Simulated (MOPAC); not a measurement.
Input file for MOPAC: PM6 on CH6Si (SMILES C[SiH3]).

```
PM6 1SCF PRECISE CHARGE=0 THREADS=1
CH6Si

C     -1.28045160 1     0.33081196 1     3.90957789 1
Si     0.47073104 1    -0.06941330 1     4.45226990 1
H     -1.44304325 1     1.40973956 1     3.88471249 1
H     -2.00571133 1    -0.10427655 1     4.59972421 1
H     -1.48842115 1    -0.06508484 1     2.91448368 1
H      1.46072269 1     0.58616106 1     3.56518112 1
H      0.70768292 1    -1.53279992 1     4.41614132 1
H      0.70074178 1     0.40729085 1     5.83829014 1
```

The log:

```
*******************************************************************************
 **                                                                           **
 **                              MOPAC v23.2.5                                **
 **                                                                           **
 *******************************************************************************
 ** MOPAC's Digital Object Identifier: https://doi.org/10.5281/zenodo.6511958 **
 **                                                                           **
 ** Please cite the open-source release paper for use of this MOPAC version:  **
 ** J. E. Moussa and J. J. P. Stewart (2026)                                  **
 ** MOPAC: An open-source semiempirical molecular orbital program             **
 ** J. Open Source Softw., 11(119), 8025, https://doi.org/10.21105/joss.08025 **
 *******************************************************************************

                              PM6 CALCULATION RESULTS

 *******************************************************************************
 *  PM6        - The PM6 Hamiltonian to be used
 *
 *
 *
 *                 CHARGE ON SYSTEM = 0
 *
 *
 *
 *  PRECISE    - TIGHTER CRITERIA TO BE USED
 *  1SCF       - DO 1 SCF AND THEN STOP
 *  THREADS=1  - MULTI-THREADING NOT USED
 *  T=         - A TIME OF 172800.0 SECONDS REQUESTED
 *  DUMP=N     - RESTART FILE WRITTEN EVERY 7200.0 SECONDS REQUESTED
 *******************************************************************************
PM6 1SCF PRECISE CHARGE=0 THREADS=1
 CH6Si

   ATOM   CHEMICAL          X               Y               Z
  NUMBER   SYMBOL      (ANGSTROMS)     (ANGSTROMS)     (ANGSTROMS)

     1       C         -1.28045160  *   0.33081196  *   3.90957789  *
     2      Si          0.47073104  *  -0.06941330  *   4.45226990  *
     3       H         -1.44304325  *   1.40973956  *   3.88471249  *
     4       H         -2.00571133  *  -0.10427655  *   4.59972421  *
     5       H         -1.48842115  *  -0.06508484  *   2.91448368  *
     6       H          1.46072269  *   0.58616106  *   3.56518112  *
     7       H          0.70768292  *  -1.53279992  *   4.41614132  *
     8       H          0.70074178  *   0.40729085  *   5.83829014  *



          CARTESIAN COORDINATES

    NO.       ATOM           X           Y           Z

     1         C         -1.2805      0.3308      3.9096
     2        Si          0.4707     -0.0694      4.4523
     3         H         -1.4430      1.4097      3.8847
     4         H         -2.0057     -0.1043      4.5997
     5         H         -1.4884     -0.0651      2.9145
     6         H          1.4607      0.5862      3.5652
     7         H          0.7077     -1.5328      4.4161
     8         H          0.7007      0.4073      5.8383

 General Reference for PM6:
 "Optimization of Parameters for Semiempirical Methods V: Modification of NDDO Approximations
 and Application to 70 Elements", J. J. P. Stewart, J. Mol. Mod., 13, 1173-1213 (2007)
 URL: https://link.springer.com/article/10.1007/s00894-007-0233-4

           Empirical Formula: C H6 Si  =     8 atoms



      MOLECULAR POINT GROUP   :   C3


      RHF CALCULATION, NO. OF DOUBLY OCCUPIED LEVELS = 7


 -------------------------------------------------------------------------------
 PM6 1SCF PRECISE CHARGE=0 THREADS=1
 CH6Si



     1SCF WAS SPECIFIED, SO BFGS WAS NOT USED
     SCF FIELD WAS ACHIEVED


                              PM6 CALCULATION
                                                       MOPAC v23.2.5 Linux




          FINAL HEAT OF FORMATION =        -10.67913 KCAL/MOL =     -44.68149 KJ/MOL


          COSMO AREA              =         96.04 SQUARE ANGSTROMS
          COSMO VOLUME            =         83.07 CUBIC ANGSTROMS

          IONIZATION POTENTIAL    =         11.046278 EV
          HOMO LUMO ENERGIES (EV) =        -11.046  0.595
          NO. OF FILLED LEVELS    =          7
          MOLECULAR WEIGHT        =         46.1439         POINT GROUP:  C3

          MOLECULAR DIMENSIONS (Angstroms)

            Atom       Atom       Distance
            H     7    H     3     3.68328
            H     5    H     8     3.43723
            H     4    H     6     3.31328


          SCF CALCULATIONS        =          1





   ATOM   CHEMICAL          X               Y               Z
  NUMBER   SYMBOL      (ANGSTROMS)     (ANGSTROMS)     (ANGSTROMS)

     1       C         -1.28045160  *   0.33081196  *   3.90957789  *
     2      Si          0.47073104  *  -0.06941330  *   4.45226990  *
     3       H         -1.44304325  *   1.40973956  *   3.88471249  *
     4       H         -2.00571133  *  -0.10427655  *   4.59972421  *
     5       H         -1.48842115  *  -0.06508484  *   2.91448368  *
     6       H          1.46072269  *   0.58616106  *   3.56518112  *
     7       H          0.70768292  *  -1.53279992  *   4.41614132  *
     8       H          0.70074178  *   0.40729085  *   5.83829014  *

                             CARTESIAN COORDINATES

   1    C       -1.280451600     0.330811960     3.909577890
   2   Si        0.470731040    -0.069413300     4.452269900
   3    H       -1.443043250     1.409739560     3.884712490
   4    H       -2.005711330    -0.104276550     4.599724210
   5    H       -1.488421150    -0.065084840     2.914483680
   6    H        1.460722690     0.586161060     3.565181120
   7    H        0.707682920    -1.532799920     4.416141320
   8    H        0.700741780     0.407290850     5.838290140


           Empirical Formula: C H6 Si  =     8 atoms



      MOLECULAR POINT GROUP   :   C3


                  EIGENVALUES
 -24.96117 -17.95967 -14.00063 -13.98718 -11.22978 -11.22194 -11.04628   0.59529
   1.20890   1.21393   1.92259   1.92330   2.93866   4.54548   4.75644   4.75803
   5.91271   5.92077   7.12346


              NET ATOMIC CHARGES AND DIPOLE CONTRIBUTIONS

  ATOM NO.   TYPE          CHARGE      No. of ELECS.   s-Pop       p-Pop       d-Pop
    1          C          -0.810526        4.8105     1.07908     3.73145
    2         Si           0.237269        3.7627     1.20431     1.95739     0.60104
    3          H           0.197487        0.8025     0.80251
    4          H           0.197483        0.8025     0.80252
    5          H           0.197243        0.8028     0.80276
    6          H          -0.006277        1.0063     1.00628
    7          H          -0.006318        1.0063     1.00632
    8          H          -0.006359        1.0064     1.00636
 DIPOLE           X         Y         Z       TOTAL
 POINT-CHG.     0.753    -0.174     0.243     0.810
 HYBRID        -1.288     0.291    -0.408     1.382
 SUM           -0.535     0.117    -0.165     0.572


          ATOMIC ORBITAL ELECTRON POPULATIONS

     Atom    s        px        py        pz      x^2-y^2     xz        z^2       yz        xy
    1  C   1.07908   1.31756   1.20441   1.20948
    2 Si   1.20431   0.54516   0.71045   0.70178   0.16699   0.12716   0.15416   0.06462   0.08811
    3  H   0.80251
    4  H   0.80252
    5  H   0.80276
    6  H   1.00628
    7  H   1.00632
    8  H   1.00636

 **********************
 *                    *
 * JOB ENDED NORMALLY *
 *                    *
 **********************




 == MOPAC DONE ==
```

The run finished.

Cost: very roughly 0.020 core-seconds.
